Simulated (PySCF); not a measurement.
**SiH4O (Si(OH)H3): r2SCAN/STO-6G**

Aim: the vertical ionisation energy of SiH4O (Si(OH)H3) at r2SCAN/STO-6G, from 2 runs. The job is set up through a Python script.

The calculation is run with PySCF 2.14.0.

6 further runs of the same task are left out: 6 set aside as unsound or not needed.

### 1 The structure to begin with

SiH4O has 6 atoms, charge 0, and is taken as a singlet. As SMILES, `[H][Si]([H])([H])O`. The shape is that of a GFN2-xTB optimisation.

Bond lengths: Si1–O2 1.625 Å, O2–H3 0.953 Å, Si1–H4 1.464 Å, Si1–H5 1.464 Å, Si1–H6 1.453 Å. Angles: Si1–O2–H3 122.4°, O2–Si1–H4 110.3°, O2–Si1–H5 110.3°, O2–Si1–H6 101.4°, H4–Si1–H5 108.8°, H4–Si1–H6 112.9°, H5–Si1–H6 112.9°.

### 2 The energy at r2SCAN/STO-6G

File calc.py:

```python
from pyscf import gto, dft

molecule = gto.M(
    atom=[
    ('Si', (-0.059940, -0.114970, -0.407910)),
    ('O', (-0.059540, -0.091910, 1.217130)),
    ('H', (0.327320, 0.620940, 1.717260)),
    ('H', (1.313150, -0.112770, -0.916850)),
    ('H', (-0.760380, 1.058380, -0.933190)),
    ('H', (-0.760600, -1.359670, -0.676430)),
],
    spin=0,
    basis='sto-6g',
    max_memory=1860,
    verbose=4,
)

myscf = dft.RKS(molecule)
myscf.xc = 'r2scan'
myscf.grids.level = 5
myscf.conv_tol = 1e-10
myscf.kernel()
if not myscf.converged:
    myscf = myscf.newton().run(myscf.mo_coeff, myscf.mo_occ)

e_tot = myscf.e_tot
print('Final energy', e_tot)
```

Run with:

```bash
$ OMP_NUM_THREADS=1 python calc.py
```

Output:

```text
PySCF version 2.14.0

[INPUT] num. atoms = 6
[INPUT] num. electrons = 26
[INPUT] charge = 0
[INPUT] spin (= nelec alpha-beta = 2S) = 0
[INPUT] symmetry False subgroup None
[INPUT] Mole.unit = angstrom
[INPUT] Symbol           X                Y                Z      unit          X                Y                Z       unit  Magmom
[INPUT]  1 Si    -0.059940000000  -0.114970000000  -0.407910000000 AA   -0.113270183906  -0.217261812541  -0.770838183471 Bohr   0.0
[INPUT]  2 O     -0.059540000000  -0.091910000000   1.217130000000 AA   -0.112514293457  -0.173684728109   2.300042357992 Bohr   0.0
[INPUT]  3 H      0.327320000000   0.620940000000   1.717260000000 AA    0.618545155093   1.173406539787   3.245151084671 Bohr   0.0
[INPUT]  4 H      1.313150000000  -0.112770000000  -0.916850000000 AA    2.481493860473  -0.213104415067  -1.732595397307 Bohr   0.0
[INPUT]  5 H     -0.760380000000   1.058380000000  -0.933190000000 AA   -1.436909950597   2.000048335717  -1.763473522183 Bohr   0.0
[INPUT]  6 H     -0.760600000000  -1.359670000000  -0.676430000000 AA   -1.437325690344  -2.569403919787  -1.278267442440 Bohr   0.0

nuclear repulsion = 65.6694777873125
number of shells = 12
number of NR pGTOs = 108
number of NR cGTOs = 18
basis = sto-6g
ecp = {}

******** <class 'pyscf.dft.rks.RKS'> ********
method = RKS
initial guess = minao
damping factor = 0
level_shift factor = 0
DIIS = <class 'pyscf.scf.diis.CDIIS'>
diis_start_cycle = 1
diis_space = 8
diis_damp = 0
SCF conv_tol = 1e-10
SCF conv_tol_grad = None
SCF max_cycles = 50
direct_scf = True
direct_scf_tol = 1e-13
XC library pyscf.dft.libxc version 7.0.0
    S. Lehtola, C. Steigemann, M. J.T. Oliveira, and M. A.L. Marques.,  SoftwareX 7, 1–5 (2018)
XC functionals = r2scan
    J. W. Furness, A. D. Kaplan, J. Ning, J. P. Perdew, and J. Sun.,  J. Phys. Chem. Lett. 11, 8208-8215 (2020)
    J. W. Furness, A. D. Kaplan, J. Ning, J. P. Perdew, and J. Sun.,  J. Phys. Chem. Lett. 11, 9248-9248 (2020)
    J. W. Furness, A. D. Kaplan, J. Ning, J. P. Perdew, and J. Sun.,  J. Phys. Chem. Lett. 11, 8208-8215 (2020)
    J. W. Furness, A. D. Kaplan, J. Ning, J. P. Perdew, and J. Sun.,  J. Phys. Chem. Lett. 11, 9248-9248 (2020)
radial grids:
    Treutler-Ahlrichs [JCP 102, 346 (1995); DOI:10.1063/1.469408] (M4) radial grids

becke partition: Becke, JCP 88, 2547 (1988); DOI:10.1063/1.454033
pruning grids: <function nwchem_prune>
grids dens level: 5
symmetrized grids: False
atomic radii adjust function: <function treutler_atomic_radii_adjust>
small_rho_cutoff = 0
Set gradient conv threshold to 1e-05
Initial guess from minao.
tot grids = 180696
init E= -365.641865958605
  HOMO = -0.330491803098244  LUMO = 0.142442814837713  gap/eV = 12.86921
cycle= 1 E= -365.563070183661  delta_E= 0.0788  |g|= 0.553  |ddm|= 2.61
  HOMO = 0.0766111676903981  LUMO = 0.253863374167947  gap/eV = 4.82328
cycle= 2 E= -365.423123244168  delta_E= 0.14  |g|= 0.92  |ddm|= 2.12
  HOMO = -0.104013858346099  LUMO = 0.259795836678708  gap/eV = 9.89977
cycle= 3 E= -365.672140151979  delta_E= -0.249  |g|= 0.0348  |ddm|= 1.39
  HOMO = -0.0964876629422782  LUMO = 0.265333397197669  gap/eV = 9.84565
cycle= 4 E= -365.672716797542  delta_E= -0.000577  |g|= 0.0128  |ddm|= 0.107
  HOMO = -0.100070895281193  LUMO = 0.261859453566516  gap/eV = 9.84863
cycle= 5 E= -365.672785072542  delta_E= -6.83e-05  |g|= 0.00185  |ddm|= 0.0253
  HOMO = -0.100231777953107  LUMO = 0.261927640977261  gap/eV = 9.85486
cycle= 6 E= -365.672786609162  delta_E= -1.54e-06  |g|= 9.41e-05  |ddm|= 0.00379
  HOMO = -0.100265053249995  LUMO = 0.261915400410938  gap/eV = 9.85543
cycle= 7 E= -365.672786612577  delta_E= -3.41e-09  |g|= 1.43e-05  |ddm|= 0.000186
  HOMO = -0.10026573797298  LUMO = 0.261915447394415  gap/eV = 9.85545
cycle= 8 E= -365.672786612679  delta_E= -1.02e-10  |g|= 2.11e-06  |ddm|= 3.5e-05
  HOMO = -0.100266487270218  LUMO = 0.26191498937528  gap/eV = 9.85546
cycle= 9 E= -365.672786612681  delta_E= -1.93e-12  |g|= 8.48e-08  |ddm|= 4.42e-06
  HOMO = -0.100266546028648  LUMO = 0.261914950611014  gap/eV = 9.85546
Extra cycle  E= -365.672786612681  delta_E= 2.27e-13  |g|= 9.51e-08  |ddm|= 3.02e-07
converged SCF energy = -365.672786612681
Final energy -365.67278661268057
```

Wall time 4.8 s (1 thread of Arm Neoverse V1, shared host); peak memory 0.2 GiB.

### 3 The doublet cation

File job.py:

```python
from pyscf import gto, dft

mol = gto.Mole()
mol.atom = '''
Si  -0.059940  -0.114970  -0.407910
O   -0.059540  -0.091910   1.217130
H    0.327320   0.620940   1.717260
H    1.313150  -0.112770  -0.916850
H   -0.760380   1.058380  -0.933190
H   -0.760600  -1.359670  -0.676430
'''
mol.verbose = 3
mol.spin = 1
mol.max_memory = 1860
mol.charge = 1
mol.basis = 'sto-6g'
mol.build()

mf = dft.UKS(mol, xc='r2scan')
mf.conv_tol = 1e-10
mf.grids.level = 5
mf.kernel()
if not mf.converged:
    mf = mf.newton().run(mf.mo_coeff, mf.mo_occ)

etot = mf.e_tot
print('E = %.10f Eh' % etot)
```

Run with:

```bash
$ OMP_NUM_THREADS=1 python job.py
```

Output:

```text
converged SCF energy = -365.379981260632  <S^2> = 0.75564248  2S+1 = 2.0056345
E = -365.3799812606 Eh
```

Run time: 8.4 s. Hardware: 1 thread of Arm Neoverse V1, shared host; peak memory 0.21 GiB.

### 4 Outcome

Level: r2SCAN/STO-6G.

| quantity | value |
| --- | --- |
| singlet SiH4O: total energy | -365.67279 Eh |
| singlet SiH4O: dipole moment | 1.20 D |
| singlet SiH4O: HOMO energy | -2.73 eV |
| singlet SiH4O: LUMO energy | 7.13 eV |
| singlet SiH4O: HOMO–LUMO gap | 9.86 eV |
| doublet cation: total energy | -365.37998 Eh |
| doublet cation: HOMO energy (highest over α and β) | -14.01 eV |
| doublet cation: LUMO energy (lowest over α and β) | -12.63 eV |
| doublet cation: ⟨S²⟩ | 0.756 |
| vertical ionisation energy (to the doublet cation) | 7.968 eV |

In words: Removing an electron at fixed nuclei costs 7.97 eV (769 kJ/mol). −ε(HOMO) before ionisation, 2.73 eV, is 5.24 eV below this ionisation energy. In a minimal basis such a difference can be off by several eV, whatever the method. Mulliken charges (doublet cation) run from -0.17 on O2 to +0.80 on Si1.
